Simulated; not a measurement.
# B₂H₄: a spread of methods and bases

Aim: run B₂H₄ under a spread of inputs, and see what each costs and gives.

Program: an electronic-structure code, Gaussian basis. Level of theory: the settings change from run to run. These are calculated values, not measurements.

3 further runs of the same task are left out: 3 that didn't finish.

## (1) The relaxed structure

The geometry comes from an earlier relaxation with PBE0-D4 in a triple-zeta def2 set; it is a stationary point.

SMILES `BB`, 6 atoms, charge 0, spin multiplicity 1.

Atoms are counted from 1 here; the program's logs count them from 0.

Bond lengths: B1–B2 1.628 Å, B1–H3 1.201 Å, B1–H4 1.201 Å, B2–H5 1.201 Å, B2–H6 1.201 Å. Angles: B2–B1–H3 122.2°, B2–B1–H4 122.0°, H3–B1–H4 115.8°, B1–B2–H5 122.2°, B1–B2–H6 122.1°, H5–B2–H6 115.8°.

## (2) PBE/cc-pVDZ

This run has D3(BJ) with three-body dispersion.

in.yaml

```yaml
crystal:
  periodic: [false, false, false]
  atoms:
    - {symbol: B, position_ang: [-0.227425, -0.785893, -0.087274]}
    - {symbol: B, position_ang: [0.240305, 0.764892, 0.072226]}
    - {symbol: H, position_ang: [-1.211725, -1.215887, 0.448992]}
    - {symbol: H, position_ang: [0.391983, -1.572923, -0.749495]}
    - {symbol: H, position_ang: [-0.128772, 1.624305, -0.680503]}
    - {symbol: H, position_ang: [0.977834, 1.121507, 0.949953]}
basis:
  gaussian: {orbitals: cc-pVDZ}
hamiltonian: {xc: {name: PBE}, dispersion: d3bjatm}
output: {forces: true}
```

On the command line:

```console
dft run in.yaml --threads 2 --pin off --events-out ev --progress --plain --max-ram 4352MiB
```

The log of the run:

```text
Functional definition: PBE
  name "PBE"
  cite "Perdew, Burke & Ernzerhof, Phys. Rev. Lett. 77, 3865 (1996) doi:10.1103/PhysRevLett.77.3865"
  parent pbe
  parameter kappa = 0.804
  parameter beta = 0.06672455060314922
  exchange = pbe_x(kappa = kappa, mu = beta*pi^2/3)
  correlation = pbe_c(beta = beta)
540 factors; their error is unknown
mean field evaluation 1: about -1410.9061 eV, gradient 2.1e1 eV
mean field evaluation 2: about -1411.3789 eV, gradient 2.0e1 eV
mean field evaluation 4: about -1412.9103 eV, gradient 1.7e-1 eV
mean field evaluation 8: about -1412.8817 eV, gradient 1.0e-1 eV
mean field -1412.88169667 eV, -51.9224446671 hartree, gradient 5.3e-5 eV, S^2 0.000000; 0 other end points of the search recorded, 0 dependent functions left out
the calculation of the forces begins
reference -1412.88172819 eV, -51.9224458253 hartree; 7, 7 occupied and 41, 41 virtual orbitals, 540 factors
Total energy: -1412.94130510 eV, -51.9246352364 hartree
Atom 0 at    -0.227425    -0.785893    -0.087274 Å, force     0.131324     0.434307     0.044351 eV/Å
Atom 1 at     0.240305     0.764892     0.072226 Å, force    -0.131153    -0.434437    -0.044386 eV/Å
Atom 2 at    -1.211725    -1.215887     0.448992 Å, force    -0.385328    -0.185837     0.204357 eV/Å
Atom 3 at     0.391983    -1.572923    -0.749495 Å, force     0.231536    -0.324066    -0.256959 eV/Å
Atom 4 at    -0.128772     1.624305    -0.680503 Å, force    -0.136138     0.351592    -0.287414 eV/Å
Atom 5 at     0.977834     1.121507     0.949953 Å, force     0.289759     0.158442     0.340051 eV/Å
Dipole moment:    -0.000045     0.000012     0.000011 e Å
```

Wall time 0.45 s (2 threads of Arm Neoverse V1, shared host).

Largest force 0.474 eV/Å, dipole 0.00 D.

## (3) LC-wPBE/aug-cc-pVTZ

Edit in.yaml of step 2 so:

```diff
@@ -10,4 +10,4 @@
 basis:
-  gaussian: {orbitals: cc-pVDZ}
-hamiltonian: {xc: {name: PBE}, dispersion: d3bjatm}
+  gaussian: {orbitals: aug-cc-pVTZ}
+hamiltonian: {xc: {name: LC-wPBE}}
 output: {forces: true}
```

Launched as before.

The log of the run, shortened:

```text
Functional definition: LC-wPBE
  name "LC-wPBE"
  cite "Vydrov & Scuseria, J. Chem. Phys. 125, 234109 (2006) doi:10.1063/1.2409292"
  cite "Heyd & Scuseria, J. Chem. Phys. 120, 7274 (2004) doi:10.1063/1.1668634"
  cite "Ernzerhof & Perdew, J. Chem. Phys. 109, 3313 (1998) doi:10.1063/1.476928"
  cite "Perdew, Burke & Ernzerhof, Phys. Rev. Lett. 77, 3865 (1996) doi:10.1103/PhysRevLett.77.3865"
  parent pbe
[...]
726 factors; their error is unknown
470 factors; integrals over basis functions are off by at most 6.8e-6 eV
[...]
mean field -1415.00124628 eV, -52.0003366786 hartree, gradient 5.7e-5 eV, S^2 0.000000; 0 other end points of the search recorded, 0 dependent functions left out
[...]
reference -1415.00124629 eV, -52.0003366788 hartree; 7, 7 occupied and 177, 177 virtual orbitals, 726 factors
Total energy: -1415.00124629 eV, -52.0003366788 hartree
Atom 0 at    -0.227425    -0.785893    -0.087274 Å, force    -0.065348    -0.223840    -0.024364 eV/Å
Atom 1 at     0.240305     0.764892     0.072226 Å, force     0.067997     0.223012     0.023661 eV/Å
Atom 2 at    -1.211725    -1.215887     0.448992 Å, force     0.077586     0.058159    -0.035055 eV/Å
Atom 3 at     0.391983    -1.572923    -0.749495 Å, force    -0.036815     0.082234     0.049970 eV/Å
Atom 4 at    -0.128772     1.624305    -0.680503 Å, force     0.017563    -0.087912     0.050816 eV/Å
Atom 5 at     0.977834     1.121507     0.949953 Å, force    -0.060982    -0.051652    -0.065029 eV/Å
Dipole moment:    -0.000163     0.000045     0.000043 e Å
```

It took 2.1 s on 2 threads of Arm Neoverse V1, shared host.

Largest force 0.234 eV/Å, dipole 0.00 D.

## (4) r2SCAN/cc-pVTZ

Edit in.yaml of step 3 so:

```diff
@@ -10,4 +10,4 @@
 basis:
-  gaussian: {orbitals: aug-cc-pVTZ}
-hamiltonian: {xc: {name: LC-wPBE}}
+  gaussian: {orbitals: cc-pVTZ}
+hamiltonian: {xc: {name: r2SCAN}}
 output: {forces: true}
```

Launched as before.

The log of the run, shortened:

```text
Functional definition: r2SCAN
  name "r2SCAN"
  cite "Furness, Kaplan, Ning, Perdew & Sun, J. Phys. Chem. Lett. 11, 8208 (2020) doi:10.1021/acs.jpclett.0c02405"
  cite "Furness, Kaplan, Ning, Perdew & Sun, J. Phys. Chem. Lett. 11, 9248 (2020) doi:10.1021/acs.jpclett.0c03077"
  parent r2scan
[...]
664 factors; their error is unknown
[...]
mean field -1415.06703173 eV, -52.0027542492 hartree, gradient 5.2e-5 eV, S^2 0.000000; 0 other end points of the search recorded, 0 dependent functions left out
[...]
reference -1415.06704289 eV, -52.0027546595 hartree; 7, 7 occupied and 109, 109 virtual orbitals, 664 factors
Total energy: -1415.06704289 eV, -52.0027546595 hartree
Atom 0 at    -0.227425    -0.785893    -0.087274 Å, force     0.040162     0.128845     0.012521 eV/Å
Atom 1 at     0.240305     0.764892     0.072226 Å, force    -0.038502    -0.129396    -0.012957 eV/Å
Atom 2 at    -1.211725    -1.215887     0.448992 Å, force     0.036751     0.002161    -0.024503 eV/Å
Atom 3 at     0.391983    -1.572923    -0.749495 Å, force    -0.032077     0.016216     0.026498 eV/Å
Atom 4 at    -0.128772     1.624305    -0.680503 Å, force     0.020402    -0.019880     0.033994 eV/Å
Atom 5 at     0.977834     1.121507     0.949953 Å, force    -0.026737     0.002055    -0.035553 eV/Å
Dipole moment:    -0.000136     0.000037     0.000036 e Å
```

Wall time 1.4 s (2 threads of Arm Neoverse V1, shared host).

Largest force 0.136 eV/Å, dipole 0.00 D.

## (5) wB97X/def2-SVPD

Options: atoms shaken by 0.03 Å.

in.yaml

```yaml
crystal:
  periodic: [false, false, false]
  atoms:
    - {symbol: B, position_ang: [-0.236509, -0.767264, -0.127897]}
    - {symbol: B, position_ang: [0.271270, 0.780457, 0.043993]}
    - {symbol: H, position_ang: [-1.165272, -1.155492, 0.453044]}
    - {symbol: H, position_ang: [0.426272, -1.579610, -0.743381]}
    - {symbol: H, position_ang: [-0.093005, 1.649096, -0.691721]}
    - {symbol: H, position_ang: [0.992968, 1.140318, 0.917077]}
basis:
  gaussian: {orbitals: def2-SVPD}
hamiltonian: {xc: {name: wB97X}}
output: {forces: true}
```

Launched as before.

The log of the run, shortened:

```text
Functional definition: wB97X
  name "wB97X"
  cite "Chai & Head-Gordon, J. Chem. Phys. 128, 084106 (2008) doi:10.1063/1.2834918"
  cite "Becke, J. Chem. Phys. 107, 8554 (1997) doi:10.1063/1.475007"
[...]
  # The coefficients of nought are those of the uniform gas.
[...]
      + exact_x_lr(omega)
[...]
      + integral(e_c_pw_opposite_spin*poly(b97_u_opposite, 1, cos1, cos2, cos3, cos4))
574 factors; their error is unknown
266 factors; integrals over basis functions are off by at most 5.6e-6 eV
[...]
mean field -1414.32020591 eV, -51.9753089067 hartree, gradient 2.5e-5 eV, S^2 0.000000; 0 other end points of the search recorded, 0 dependent functions left out
[...]
reference -1414.32017999 eV, -51.9753079540 hartree; 7, 7 occupied and 65, 65 virtual orbitals, 574 factors
Total energy: -1414.32017999 eV, -51.9753079540 hartree
Atom 0 at    -0.236509    -0.767264    -0.127897 Å, force     1.299738    -0.012481    -0.260036 eV/Å
Atom 1 at     0.271270     0.780457     0.043993 Å, force    -0.253946     0.087357    -0.247914 eV/Å
Atom 2 at    -1.165272    -1.155492     0.453044 Å, force    -1.079547    -0.442844     0.446451 eV/Å
Atom 3 at     0.426272    -1.579610    -0.743381 Å, force    -0.201553     0.091332    -0.061890 eV/Å
Atom 4 at    -0.093005     1.649096    -0.691721 Å, force    -0.107519     0.250782    -0.278050 eV/Å
Atom 5 at     0.992968     1.140318     0.917077 Å, force     0.342828     0.025855     0.401439 eV/Å
Dipole moment:    -0.014414     0.002352    -0.009124 e Å
```

It took 1.7 s on 2 threads of Arm Neoverse V1, shared host.

Largest force 1.326 eV/Å, dipole 0.08 D.

## (6) PBE0-DH/def2-TZVP

Set apart from the defaults: high accuracy.

in.yaml

```yaml
crystal:
  periodic: [false, false, false]
  atoms:
    - {symbol: B, position_ang: [-0.227425, -0.785893, -0.087274]}
    - {symbol: B, position_ang: [0.240305, 0.764892, 0.072226]}
    - {symbol: H, position_ang: [-1.211725, -1.215887, 0.448992]}
    - {symbol: H, position_ang: [0.391983, -1.572923, -0.749495]}
    - {symbol: H, position_ang: [-0.128772, 1.624305, -0.680503]}
    - {symbol: H, position_ang: [0.977834, 1.121507, 0.949953]}
basis:
  gaussian: {orbitals: def2-TZVP}
hamiltonian: {xc: {name: PBE0-DH}}
accuracy: high
```

The command is unchanged.

The log of the run, shortened:

```text
Functional definition: PBE0-DH
  name "PBE0-DH"
  cite "Brémond & Adamo, J. Chem. Phys. 135, 024106 (2011) doi:10.1063/1.3604569"
  cite "Perdew, Burke & Ernzerhof, Phys. Rev. Lett. 77, 3865 (1996) doi:10.1103/PhysRevLett.77.3865"
[...]
1552 factors; integrals over basis functions are off by at most 3.2e-9 eV
[...]
mean field -1413.28586098 eV, -51.9372974316 hartree, gradient 3.5e-8 eV, S^2 0.000000; 0 other end points of the search recorded, 0 dependent functions left out
2 core orbitals not correlated: weight in the atoms' cores, before any rotation towards them, 1.000 or more for the frozen orbitals, at most 0.000 for the correlated occupied ones
reference -1413.28586293 eV, -51.9372975033 hartree; 5, 5 occupied and 79, 79 virtual orbitals, 1552 factors
second order -6.60419939 eV of doubles, -0.00000000 eV of singles
Total energy: -1414.11138786 eV, -51.9676349847 hartree
```

Run time: 2.4 s. Hardware: 2 threads of Arm Neoverse V1, shared host.

## (7) wB97X/pcseg-2

Edit in.yaml of step 6 so:

```diff
@@ -10,4 +10,3 @@
 basis:
-  gaussian: {orbitals: def2-TZVP}
-hamiltonian: {xc: {name: PBE0-DH}}
-accuracy: high
+  gaussian: {orbitals: pcseg-2}
+hamiltonian: {xc: {name: wB97X}}
```

The command is unchanged.

The log of the run, shortened:

```text
Functional definition: wB97X
  name "wB97X"
  cite "Chai & Head-Gordon, J. Chem. Phys. 128, 084106 (2008) doi:10.1063/1.2834918"
  cite "Becke, J. Chem. Phys. 107, 8554 (1997) doi:10.1063/1.475007"
[...]
  # The coefficients of nought are those of the uniform gas.
[...]
      + exact_x_lr(omega)
[...]
      + integral(e_c_pw_opposite_spin*poly(b97_u_opposite, 1, cos1, cos2, cos3, cos4))
564 factors; their error is unknown
172 factors; integrals over basis functions are off by at most 2.1e-5 eV
[...]
mean field -1415.92776799 eV, -52.0343857234 hartree, gradient 2.4e-5 eV, S^2 0.000000; 0 other end points of the search recorded, 0 dependent functions left out
reference -1415.92772543 eV, -52.0343841593 hartree; 7, 7 occupied and 109, 109 virtual orbitals, 564 factors
Total energy: -1415.92772543 eV, -52.0343841593 hartree
```

It took 2.4 s on 2 threads of Arm Neoverse V1, shared host.

## (8) wB97M-V/cc-pVTZ-DK

This run has multiplicity 3.

Edit in.yaml of step 7 so:

```diff
@@ -10,3 +10,5 @@
 basis:
-  gaussian: {orbitals: pcseg-2}
-hamiltonian: {xc: {name: wB97X}}
+  gaussian: {orbitals: cc-pVTZ-DK}
+magnetization: {spin_polarized: true, initial_magnetization: 2}
+hamiltonian: {xc: {name: wB97M-V}}
+output: {forces: true}
```

Same command.

The log of the run, shortened:

```text
Functional definition: wB97M-V
  name "wB97M-V"
  cite "Mardirossian & Head-Gordon, J. Chem. Phys. 144, 214110 (2016) doi:10.1063/1.4952647"
  cite "Becke, J. Chem. Phys. 107, 8554 (1997) doi:10.1063/1.475007"
  cite "Vydrov & Van Voorhis, J. Chem. Phys. 133, 244103 (2010) doi:10.1063/1.3521275"
  # Of w^i u^j: cxij and so on, Table III.
[...]
  gx(w, u) = 1 - cx + cx01*u + cx10*w
  gss(w, u) = css00 + css04*u^4 + css10*w + css20*w^2 + css43*w^4*u^3
  gos(w, u) = cos00 + cos10*w + (cos20 + cos21*u)*w^2 + (cos60 + cos61*u)*w^6
[...]
      + integral(e_c_pw_mod_opposite_spin*gos(b97_w_opposite, b97_u_opposite)) + vv10(b, c)
666 factors; their error is unknown
162 factors; integrals over basis functions are off by at most 1.0e-5 eV
[...]
mean field -1410.84386740 eV, -51.8475558227 hartree, gradient 4.2e-6 eV, S^2 2.005228; 2 other end points of the search recorded, 0 dependent functions left out
[...]
reference -1410.84391067 eV, -51.8475574127 hartree; 8, 6 occupied and 108, 110 virtual orbitals, 666 factors
Total energy: -1410.84391067 eV, -51.8475574127 hartree
Relativity: scalar
Atom 0 at    -0.227425    -0.785893    -0.087274 Å, force    -1.068689    -3.546851    -0.363742 eV/Å
Atom 1 at     0.240305     0.764892     0.072226 Å, force     1.074285     3.545147     0.363569 eV/Å
Atom 2 at    -1.211725    -1.215887     0.448992 Å, force     0.371408     0.693038     1.151770 eV/Å
Atom 3 at     0.391983    -1.572923    -0.749495 Å, force     0.132323     0.985539    -0.981209 eV/Å
Atom 4 at    -0.128772     1.624305    -0.680503 Å, force     0.222023    -0.882776    -1.056722 eV/Å
Atom 5 at     0.977834     1.121507     0.949953 Å, force    -0.731349    -0.794097     0.886334 eV/Å
Dipole moment:     0.000433    -0.000128    -0.000083 e Å
```

Wall time 13 s (2 threads of Arm Neoverse V1, shared host); peak memory 0.31 GiB.

Largest force 3.722 eV/Å, dipole 0.00 D, ⟨S²⟩ 2.005.

## (9) RPBE/cc-pVTZ-DK

Set apart from the defaults: atoms shaken by 0.03 Å, D4 dispersion, relativity set to scalar, the search for lower states set to full.

in.yaml

```yaml
crystal:
  periodic: [false, false, false]
  atoms:
    - {symbol: B, position_ang: [-0.197341, -0.794422, -0.080901]}
    - {symbol: B, position_ang: [0.240337, 0.776579, 0.074162]}
    - {symbol: H, position_ang: [-1.179158, -1.252288, 0.510816]}
    - {symbol: H, position_ang: [0.366776, -1.610953, -0.787620]}
    - {symbol: H, position_ang: [-0.091846, 1.634220, -0.686158]}
    - {symbol: H, position_ang: [0.963490, 1.130389, 0.975490]}
basis:
  gaussian: {orbitals: cc-pVTZ-DK}
hamiltonian: {xc: {name: RPBE}, dispersion: d4, pseudopotentials: {relativity: scalar}}
scf: {lower_state_search: full}
output: {forces: true}
```

Launched as before.

The log of the run, shortened:

```text
Functional definition: RPBE
  name "RPBE"
  cite "Hammer, Hansen & Nørskov, Phys. Rev. B 59, 7413 (1999) doi:10.1103/PhysRevB.59.7413"
  cite "Perdew, Burke & Ernzerhof, Phys. Rev. Lett. 77, 3865 (1996) doi:10.1103/PhysRevLett.77.3865"
[...]
666 factors; their error is unknown
[...]
mean field -1416.87900858 eV, -52.0693431704 hartree, gradient 1.1e-5 eV, S^2 0.000000; 0 other end points of the search recorded, 0 dependent functions left out
[...]
reference -1416.87904470 eV, -52.0693444977 hartree; 7, 7 occupied and 109, 109 virtual orbitals, 666 factors
Total energy: -1417.09159975 eV, -52.0771557515 hartree
Relativity: scalar
Atom 0 at    -0.197341    -0.794422    -0.080901 Å, force    -0.420238    -0.221359     0.050672 eV/Å
Atom 1 at     0.240337     0.776579     0.074162 Å, force     0.203641    -0.450155     0.135458 eV/Å
Atom 2 at    -1.179158    -1.252288     0.510816 Å, force     0.377566     0.227576    -0.224123 eV/Å
Atom 3 at     0.366776    -1.610953    -0.787620 Å, force     0.003577     0.197985     0.183657 eV/Å
Atom 4 at    -0.091846     1.634220    -0.686158 Å, force    -0.175608     0.225338    -0.148377 eV/Å
Atom 5 at     0.963490     1.130389     0.975490 Å, force     0.011062     0.020614     0.002713 eV/Å
Dipole moment:     0.001693     0.005639     0.000710 e Å
```

Run time: 0.85 s. Hardware: 2 threads of Arm Neoverse V1, shared host.

Largest force 0.512 eV/Å, dipole 0.03 D.

## (10) B2PLYP/6-31G*

This run has multiplicity 3.

in.yaml

```yaml
crystal:
  periodic: [false, false, false]
  atoms:
    - {symbol: B, position_ang: [-0.227425, -0.785893, -0.087274]}
    - {symbol: B, position_ang: [0.240305, 0.764892, 0.072226]}
    - {symbol: H, position_ang: [-1.211725, -1.215887, 0.448992]}
    - {symbol: H, position_ang: [0.391983, -1.572923, -0.749495]}
    - {symbol: H, position_ang: [-0.128772, 1.624305, -0.680503]}
    - {symbol: H, position_ang: [0.977834, 1.121507, 0.949953]}
basis:
  gaussian: {orbitals: "6-31G*"}
magnetization: {spin_polarized: true, initial_magnetization: 2}
hamiltonian: {xc: {name: B2PLYP}}
output: {forces: true}
```

Launched as before.

The log of the run, shortened:

```text
Functional definition: B2PLYP
  name "B2PLYP"
  cite "Grimme, J. Chem. Phys. 124, 034108 (2006) doi:10.1063/1.2148954"
  cite "Becke, Phys. Rev. A 38, 3098 (1988) doi:10.1103/PhysRevA.38.3098"
  cite "Lee, Yang & Parr, Phys. Rev. B 37, 785 (1988) doi:10.1103/PhysRevB.37.785"
[...]
409 factors; integrals over basis functions are off by at most 6.7e-4 eV
[...]
mean field -1407.67001449 eV, -51.7309188796 hartree, gradient 3.4e-6 eV, S^2 2.005887; 4 other end points of the search recorded, 0 dependent functions left out
2 core orbitals not correlated: weight in the atoms' cores, before any rotation towards them, 1.000 or more for the frozen orbitals, at most 0.000 for the correlated occupied ones
reference -1407.67013658 eV, -51.7309233662 hartree; 6, 4 occupied and 30, 32 virtual orbitals, 409 factors
second order -4.77355116 eV of doubles, -0.00000000 eV of singles
[...]
Total energy: -1408.95899539 eV, -51.7782880540 hartree
Atom 0 at    -0.227425    -0.785893    -0.087274 Å, force    -0.893245    -2.988566    -0.307631 eV/Å
Atom 1 at     0.240305     0.764892     0.072226 Å, force     1.232898     4.096370     0.419302 eV/Å
Atom 2 at    -1.211725    -1.215887     0.448992 Å, force    -0.164342     0.561342     0.280970 eV/Å
Atom 3 at     0.391983    -1.572923    -0.749495 Å, force     0.455886     0.419804    -0.179558 eV/Å
Atom 4 at    -0.128772     1.624305    -0.680503 Å, force    -0.725742    -0.857769    -0.708195 eV/Å
Atom 5 at     0.977834     1.121507     0.949953 Å, force     0.094545    -1.231182     0.495112 eV/Å
Dipole moment:    -0.092414    -0.307532    -0.031618 e Å
```

Run time: 2 s. Hardware: 2 threads of Arm Neoverse V1, shared host.

Largest force 4.298 eV/Å, dipole 1.55 D, ⟨S²⟩ 2.006.

## (11) The runs in one table

| level | charge | multiplicity | geometry | functions | energy (eV) | time |
| --- | --- | --- | --- | --- | --- | --- |
| PBE/cc-pVDZ | 0 | 1 | relaxed | 48 | -1412.941 | 0.45 s |
| LC-wPBE/aug-cc-pVTZ | 0 | 1 | relaxed | 184 | -1415.001 | 2.1 s |
| r2SCAN/cc-pVTZ | 0 | 1 | relaxed | 116 | -1415.067 | 1.4 s |
| wB97X/def2-SVPD | 0 | 1 | shaken | 72 | -1414.320 | 1.7 s |
| PBE0-DH/def2-TZVP | 0 | 1 | relaxed | 86 | -1414.111 | 2.4 s |
| wB97X/pcseg-2 | 0 | 1 | relaxed | 116 | -1415.928 | 2.4 s |
| wB97M-V/cc-pVTZ-DK | 0 | 3 | relaxed | 116 | -1410.844 | 13 s |
| RPBE/cc-pVTZ-DK | 0 | 1 | shaken | 116 | -1417.092 | 0.85 s |
| B2PLYP/6-31G* | 0 | 3 | relaxed | 38 | -1408.959 | 2 s |

## (12) What came out

| quantity | value |
| --- | --- |
| runs | 9 |
| quickest | PBE/cc-pVDZ, 0.45 s |
| slowest | wB97M-V/cc-pVTZ-DK, 13 s |
| spread of total energies, same state and geometry | 3.0 eV |
| dipole, same state and geometry | 0.00 to 0.00 D |

Run time spans a factor of 29, from PBE/cc-pVDZ to wB97M-V/cc-pVTZ-DK. The jobs differ in tasks and options as well as level. Total energies at one charge and spin differ by 3 eV between levels, so only differences within one level mean anything. At the PBE0-D4/def2-TZVP geometry and in the same state, runs without warnings or point charges leave forces up to 0.47 eV/Å (PBE/cc-pVDZ), against 1.3 eV/Å where the atoms were moved.
